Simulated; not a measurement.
# BNH (quartet): B97M-V, PBE0 over a scan of the distance N2–H3, 6-31G

Aim: run BNH (quartet) with these functionals over a scan of the distance N2–H3, and hold them against the top wave-function level at the same points.

Computed with an electronic-structure code, Gaussian basis. Level: 6-31G, all electrons in the functionals.

The runs, in order: B97M-V, PBE0, at 0.832 Å; 0.943 Å; 1.030 Å; 1.139 Å; 1.262 Å; 1.434 Å; 1.618 Å; 1.929 Å; 2.303 Å; 2.724 Å; 3.495 Å.

20 further runs of the same task are left out: 1 for a mislabelled method, 1 for a known fault of the program, 12 that didn't finish, 6 set aside as unsound or not needed.

### Step 1. The geometry

The geometry derives from a PBE0/def2-TZVP stationary point (not a proven minimum). One bond is set to the value named and the two fragments are kept rigid.

3 atoms, charge 0, spin multiplicity 4.

Atoms are counted from 1 here; the program's logs count them from 0.

Bond lengths: B1–N2 1.465 Å, N2–H3 1.030 Å. Angles: B1–N2–H3 111.7°.

No dispersion term is added; B97M-V holds VV10 nonlocal correlation.

The geometry shown and the zero of energy belong to the point 1.030 Å. The yardstick, FCI, and other wave-function levels (R restricted, U unrestricted, valence and pair active spaces) come from earlier runs.

### Step 2. B97M-V, 0.832 Å

Contents of in.yaml:

```yaml
crystal:
  periodic: [false, false, false]
  atoms:
    - {symbol: B, position_ang: [0.000000, 0.086478, 0.859974]}
    - {symbol: N, position_ang: [0.000000, -0.110891, -0.591728]}
    - {symbol: H, position_ang: [0.000000, 0.613440, -1.001078]}
basis:
  gaussian: {orbitals: 6-31G}
magnetization: {spin_polarized: true, initial_magnetization: 3}
hamiltonian: {xc: {name: B97M-V}}
```

The run is started by

```sh
$ dft run in.yaml --threads 1 --pin off --events-out ev --progress --plain --max-ram 2393MiB
```

What it wrote, shortened:

```text
Functional definition: B97M-V
  name "B97M-V"
  cite "Mardirossian & Head-Gordon, J. Chem. Phys. 142, 074111 (2015) doi:10.1063/1.4907719"
  cite "Becke, J. Chem. Phys. 107, 8554 (1997) doi:10.1063/1.475007"
  cite "Vydrov & Van Voorhis, J. Chem. Phys. 133, 244103 (2010) doi:10.1063/1.3521275"
  # Of w^i u^j: cxij and so on, Table III.
[...]
  gx(w, u) = cx00 + cx01*u + cx02*u^2 + (cx10 + cx11*u)*w
  gss(w, u) = css00 + css02*u^2 + css10*w + (css32*w^3 + css42*w^4)*u^2
  gos(w, u) = cos00 + cos01*u + cos03*u^3 + cos10*w + cos32*w^3*u^2
[...]
      + integral(e_c_pw_mod_opposite_spin*gos(b97_w_opposite, b97_u_opposite)) + vv10(b, c)
290 factors; integrals over basis functions are off by at most 2.5e-4 eV
[...]
mean field -2173.34666911 eV, -79.8690169425 hartree, gradient 2.9e-6 eV, S^2 3.752670; 5 other end points of the search recorded, 0 dependent functions left out
reference -2173.34669840 eV, -79.8690180190 hartree; 8, 5 occupied and 12, 15 virtual orbitals, 290 factors
Total energy: -2173.34669840 eV, -79.8690180190 hartree
```

Run time: 3.6 s. Hardware: 1 thread of Arm Neoverse V1, shared host.

From the report: ⟨S²⟩ of the determinant 3.753 (pure quartet: 3.75).

### Step 3. B97M-V, 0.943 Å

Contents of in.yaml:

```yaml
crystal:
  periodic: [false, false, false]
  atoms:
    - {symbol: B, position_ang: [0.000000, 0.082706, 0.862106]}
    - {symbol: N, position_ang: [0.000000, -0.114663, -0.589596]}
    - {symbol: H, position_ang: [0.000000, 0.706304, -1.053560]}
basis:
  gaussian: {orbitals: 6-31G}
magnetization: {spin_polarized: true, initial_magnetization: 3}
hamiltonian: {xc: {name: B97M-V}}
```

Launched as before.

What it wrote, shortened:

```text
Functional definition: B97M-V
  name "B97M-V"
  cite "Mardirossian & Head-Gordon, J. Chem. Phys. 142, 074111 (2015) doi:10.1063/1.4907719"
  cite "Becke, J. Chem. Phys. 107, 8554 (1997) doi:10.1063/1.475007"
  cite "Vydrov & Van Voorhis, J. Chem. Phys. 133, 244103 (2010) doi:10.1063/1.3521275"
  # Of w^i u^j: cxij and so on, Table III.
[...]
  gx(w, u) = cx00 + cx01*u + cx02*u^2 + (cx10 + cx11*u)*w
[...]
      + integral(e_c_pw_mod_opposite_spin*gos(b97_w_opposite, b97_u_opposite)) + vv10(b, c)
290 factors; integrals over basis functions are off by at most 2.6e-4 eV
[...]
mean field -2174.44650802 eV, -79.9094352771 hartree, gradient 3.9e-6 eV, S^2 3.752833; 5 other end points of the search recorded, 0 dependent functions left out
reference -2174.44653739 eV, -79.9094363562 hartree; 8, 5 occupied and 12, 15 virtual orbitals, 290 factors
Total energy: -2174.44653739 eV, -79.9094363562 hartree
```

Wall time 3.8 s (1 thread of Arm Neoverse V1, shared host).

From the report: ⟨S²⟩ of the determinant 3.753 (pure quartet: 3.75).

### Step 4. B97M-V, 1.030 Å

Contents of in.yaml:

```yaml
crystal:
  periodic: [false, false, false]
  atoms:
    - {symbol: B, position_ang: [0.000000, 0.079752, 0.863775]}
    - {symbol: N, position_ang: [0.000000, -0.117617, -0.587927]}
    - {symbol: H, position_ang: [0.000000, 0.779045, -1.094669]}
basis:
  gaussian: {orbitals: 6-31G}
magnetization: {spin_polarized: true, initial_magnetization: 3}
hamiltonian: {xc: {name: B97M-V}}
```

Launched as before.

What it wrote, shortened:

```text
Functional definition: B97M-V
  name "B97M-V"
  cite "Mardirossian & Head-Gordon, J. Chem. Phys. 142, 074111 (2015) doi:10.1063/1.4907719"
  cite "Becke, J. Chem. Phys. 107, 8554 (1997) doi:10.1063/1.475007"
  cite "Vydrov & Van Voorhis, J. Chem. Phys. 133, 244103 (2010) doi:10.1063/1.3521275"
  # Of w^i u^j: cxij and so on, Table III.
[...]
  gx(w, u) = cx00 + cx01*u + cx02*u^2 + (cx10 + cx11*u)*w
[...]
      + integral(e_c_pw_mod_opposite_spin*gos(b97_w_opposite, b97_u_opposite)) + vv10(b, c)
290 factors; integrals over basis functions are off by at most 2.5e-4 eV
[...]
mean field -2174.66794639 eV, -79.9175729869 hartree, gradient 1.9e-6 eV, S^2 3.752866; 6 other end points of the search recorded, 0 dependent functions left out
reference -2174.66797596 eV, -79.9175740738 hartree; 8, 5 occupied and 12, 15 virtual orbitals, 290 factors
Total energy: -2174.66797596 eV, -79.9175740738 hartree
```

It took 3.9 s on 1 thread of Arm Neoverse V1, shared host.

From the report: ⟨S²⟩ of the determinant 3.753 (pure quartet: 3.75).

### Step 5. B97M-V, 1.139 Å

Contents of in.yaml:

```yaml
crystal:
  periodic: [false, false, false]
  atoms:
    - {symbol: B, position_ang: [0.000000, 0.076046, 0.865869]}
    - {symbol: N, position_ang: [0.000000, -0.121323, -0.585833]}
    - {symbol: H, position_ang: [0.000000, 0.870280, -1.146230]}
basis:
  gaussian: {orbitals: 6-31G}
magnetization: {spin_polarized: true, initial_magnetization: 3}
hamiltonian: {xc: {name: B97M-V}}
```

The command is unchanged.

What it wrote, shortened:

```text
Functional definition: B97M-V
  name "B97M-V"
  cite "Mardirossian & Head-Gordon, J. Chem. Phys. 142, 074111 (2015) doi:10.1063/1.4907719"
  cite "Becke, J. Chem. Phys. 107, 8554 (1997) doi:10.1063/1.475007"
  cite "Vydrov & Van Voorhis, J. Chem. Phys. 133, 244103 (2010) doi:10.1063/1.3521275"
  # Of w^i u^j: cxij and so on, Table III.
[...]
  gx(w, u) = cx00 + cx01*u + cx02*u^2 + (cx10 + cx11*u)*w
[...]
      + integral(e_c_pw_mod_opposite_spin*gos(b97_w_opposite, b97_u_opposite)) + vv10(b, c)
290 factors; integrals over basis functions are off by at most 2.3e-4 eV
[...]
mean field -2174.56435656 eV, -79.9137661309 hartree, gradient 5.7e-6 eV, S^2 3.752753; 4 other end points of the search recorded, 0 dependent functions left out
reference -2174.56438650 eV, -79.9137672313 hartree; 8, 5 occupied and 12, 15 virtual orbitals, 290 factors
Total energy: -2174.56438650 eV, -79.9137672313 hartree
```

Wall time 3.2 s (1 thread of Arm Neoverse V1, shared host).

From the report: ⟨S²⟩ of the determinant 3.753 (pure quartet: 3.75).

From 1.030 Å: +10.0 kJ/mol.

### Step 6. B97M-V, 1.262 Å

Contents of in.yaml:

```yaml
crystal:
  periodic: [false, false, false]
  atoms:
    - {symbol: B, position_ang: [0.000000, 0.071867, 0.868231]}
    - {symbol: N, position_ang: [0.000000, -0.125502, -0.583471]}
    - {symbol: H, position_ang: [0.000000, 0.973184, -1.204385]}
basis:
  gaussian: {orbitals: 6-31G}
magnetization: {spin_polarized: true, initial_magnetization: 3}
hamiltonian: {xc: {name: B97M-V}}
```

Launched as before.

What it wrote, shortened:

```text
Functional definition: B97M-V
  name "B97M-V"
  cite "Mardirossian & Head-Gordon, J. Chem. Phys. 142, 074111 (2015) doi:10.1063/1.4907719"
  cite "Becke, J. Chem. Phys. 107, 8554 (1997) doi:10.1063/1.475007"
  cite "Vydrov & Van Voorhis, J. Chem. Phys. 133, 244103 (2010) doi:10.1063/1.3521275"
  # Of w^i u^j: cxij and so on, Table III.
[...]
  gx(w, u) = cx00 + cx01*u + cx02*u^2 + (cx10 + cx11*u)*w
[...]
      + integral(e_c_pw_mod_opposite_spin*gos(b97_w_opposite, b97_u_opposite)) + vv10(b, c)
290 factors; integrals over basis functions are off by at most 2.3e-4 eV
[...]
mean field -2174.25836339 eV, -79.9025210893 hartree, gradient 4.7e-6 eV, S^2 3.753220; 4 other end points of the search recorded, 0 dependent functions left out
reference -2174.25839381 eV, -79.9025222071 hartree; 8, 5 occupied and 12, 15 virtual orbitals, 290 factors
Total energy: -2174.25839381 eV, -79.9025222071 hartree
```

Wall time 3 s (1 thread of Arm Neoverse V1, shared host).

From the report: ⟨S²⟩ of the determinant 3.753 (pure quartet: 3.75).

From 1.030 Å: +39.5 kJ/mol.

### Step 7. B97M-V, 1.434 Å

Contents of in.yaml:

```yaml
crystal:
  periodic: [false, false, false]
  atoms:
    - {symbol: B, position_ang: [0.000000, 0.066023, 0.871534]}
    - {symbol: N, position_ang: [0.000000, -0.131346, -0.580168]}
    - {symbol: H, position_ang: [0.000000, 1.117081, -1.285707]}
basis:
  gaussian: {orbitals: 6-31G}
magnetization: {spin_polarized: true, initial_magnetization: 3}
hamiltonian: {xc: {name: B97M-V}}
```

Launched as before.

What it wrote, shortened:

```text
Functional definition: B97M-V
  name "B97M-V"
  cite "Mardirossian & Head-Gordon, J. Chem. Phys. 142, 074111 (2015) doi:10.1063/1.4907719"
  cite "Becke, J. Chem. Phys. 107, 8554 (1997) doi:10.1063/1.475007"
  cite "Vydrov & Van Voorhis, J. Chem. Phys. 133, 244103 (2010) doi:10.1063/1.3521275"
  # Of w^i u^j: cxij and so on, Table III.
[...]
  gx(w, u) = cx00 + cx01*u + cx02*u^2 + (cx10 + cx11*u)*w
[...]
      + integral(e_c_pw_mod_opposite_spin*gos(b97_w_opposite, b97_u_opposite)) + vv10(b, c)
290 factors; integrals over basis functions are off by at most 2.4e-4 eV
[...]
mean field -2173.85603087 eV, -79.8877356419 hartree, gradient 2.3e-5 eV, S^2 3.757876; 4 other end points of the search recorded, 0 dependent functions left out
reference -2173.85606180 eV, -79.8877367787 hartree; 8, 5 occupied and 12, 15 virtual orbitals, 290 factors
Total energy: -2173.85606180 eV, -79.8877367787 hartree
```

It took 2.9 s on 1 thread of Arm Neoverse V1, shared host.

From the report: ⟨S²⟩ of the determinant 3.758 (pure quartet: 3.75).

From 1.030 Å: +78.3 kJ/mol.

### Step 8. B97M-V, 1.618 Å

Contents of in.yaml:

```yaml
crystal:
  periodic: [false, false, false]
  atoms:
    - {symbol: B, position_ang: [0.000000, 0.059771, 0.875067]}
    - {symbol: N, position_ang: [0.000000, -0.137598, -0.576635]}
    - {symbol: H, position_ang: [0.000000, 1.271018, -1.372704]}
basis:
  gaussian: {orbitals: 6-31G}
magnetization: {spin_polarized: true, initial_magnetization: 3}
hamiltonian: {xc: {name: B97M-V}}
```

Same command.

What it wrote, shortened:

```text
Functional definition: B97M-V
  name "B97M-V"
  cite "Mardirossian & Head-Gordon, J. Chem. Phys. 142, 074111 (2015) doi:10.1063/1.4907719"
  cite "Becke, J. Chem. Phys. 107, 8554 (1997) doi:10.1063/1.475007"
  cite "Vydrov & Van Voorhis, J. Chem. Phys. 133, 244103 (2010) doi:10.1063/1.3521275"
  # Of w^i u^j: cxij and so on, Table III.
[...]
  gx(w, u) = cx00 + cx01*u + cx02*u^2 + (cx10 + cx11*u)*w
[...]
      + integral(e_c_pw_mod_opposite_spin*gos(b97_w_opposite, b97_u_opposite)) + vv10(b, c)
290 factors; integrals over basis functions are off by at most 2.0e-4 eV
[...]
mean field -2173.61271048 eV, -79.8787937825 hartree, gradient 6.3e-6 eV, S^2 3.763776; 4 other end points of the search recorded, 0 dependent functions left out
reference -2173.61274176 eV, -79.8787949320 hartree; 8, 5 occupied and 12, 15 virtual orbitals, 290 factors
Total energy: -2173.61274176 eV, -79.8787949320 hartree
```

It took 2.9 s on 1 thread of Arm Neoverse V1, shared host.

From the report: ⟨S²⟩ of the determinant 3.764 (pure quartet: 3.75).

From 1.030 Å: +101.8 kJ/mol.

### Step 9. B97M-V, 1.929 Å

Contents of in.yaml:

```yaml
crystal:
  periodic: [false, false, false]
  atoms:
    - {symbol: B, position_ang: [0.000000, 0.049204, 0.881039]}
    - {symbol: N, position_ang: [0.000000, -0.148165, -0.570663]}
    - {symbol: H, position_ang: [0.000000, 1.531204, -1.519746]}
basis:
  gaussian: {orbitals: 6-31G}
magnetization: {spin_polarized: true, initial_magnetization: 3}
hamiltonian: {xc: {name: B97M-V}}
```

Same command.

What it wrote, shortened:

```text
Functional definition: B97M-V
  name "B97M-V"
  cite "Mardirossian & Head-Gordon, J. Chem. Phys. 142, 074111 (2015) doi:10.1063/1.4907719"
  cite "Becke, J. Chem. Phys. 107, 8554 (1997) doi:10.1063/1.475007"
  cite "Vydrov & Van Voorhis, J. Chem. Phys. 133, 244103 (2010) doi:10.1063/1.3521275"
  # Of w^i u^j: cxij and so on, Table III.
[...]
  gx(w, u) = cx00 + cx01*u + cx02*u^2 + (cx10 + cx11*u)*w
[...]
      + integral(e_c_pw_mod_opposite_spin*gos(b97_w_opposite, b97_u_opposite)) + vv10(b, c)
290 factors; integrals over basis functions are off by at most 1.9e-4 eV
[...]
mean field -2173.51065055 eV, -79.8750431494 hartree, gradient 1.5e-5 eV, S^2 3.760143; 4 other end points of the search recorded, 0 dependent functions left out
reference -2173.51068212 eV, -79.8750443094 hartree; 8, 5 occupied and 12, 15 virtual orbitals, 290 factors
Total energy: -2173.51068212 eV, -79.8750443094 hartree
```

Wall time 3.5 s (1 thread of Arm Neoverse V1, shared host).

From the report: ⟨S²⟩ of the determinant 3.760 (pure quartet: 3.75).

From 1.030 Å: +111.7 kJ/mol.

### Step 10. B97M-V, 2.303 Å

Contents of in.yaml:

```yaml
crystal:
  periodic: [false, false, false]
  atoms:
    - {symbol: B, position_ang: [0.000000, 0.036496, 0.888221]}
    - {symbol: N, position_ang: [0.000000, -0.160873, -0.563481]}
    - {symbol: H, position_ang: [0.000000, 1.844097, -1.696575]}
basis:
  gaussian: {orbitals: 6-31G}
magnetization: {spin_polarized: true, initial_magnetization: 3}
hamiltonian: {xc: {name: B97M-V}}
```

Same command.

What it wrote, shortened:

```text
Functional definition: B97M-V
  name "B97M-V"
  cite "Mardirossian & Head-Gordon, J. Chem. Phys. 142, 074111 (2015) doi:10.1063/1.4907719"
  cite "Becke, J. Chem. Phys. 107, 8554 (1997) doi:10.1063/1.475007"
  cite "Vydrov & Van Voorhis, J. Chem. Phys. 133, 244103 (2010) doi:10.1063/1.3521275"
  # Of w^i u^j: cxij and so on, Table III.
[...]
  gx(w, u) = cx00 + cx01*u + cx02*u^2 + (cx10 + cx11*u)*w
[...]
      + integral(e_c_pw_mod_opposite_spin*gos(b97_w_opposite, b97_u_opposite)) + vv10(b, c)
290 factors; integrals over basis functions are off by at most 1.8e-4 eV
[...]
mean field -2173.54352861 eV, -79.8762513958 hartree, gradient 2.1e-6 eV, S^2 3.754715; 6 other end points of the search recorded, 0 dependent functions left out
reference -2173.54356047 eV, -79.8762525666 hartree; 8, 5 occupied and 12, 15 virtual orbitals, 290 factors
Total energy: -2173.54356047 eV, -79.8762525666 hartree
```

Wall time 4.8 s (1 thread of Arm Neoverse V1, shared host).

From the report: ⟨S²⟩ of the determinant 3.755 (pure quartet: 3.75).

From 1.030 Å: +108.5 kJ/mol.

(Part 1 of 3 ends here.)
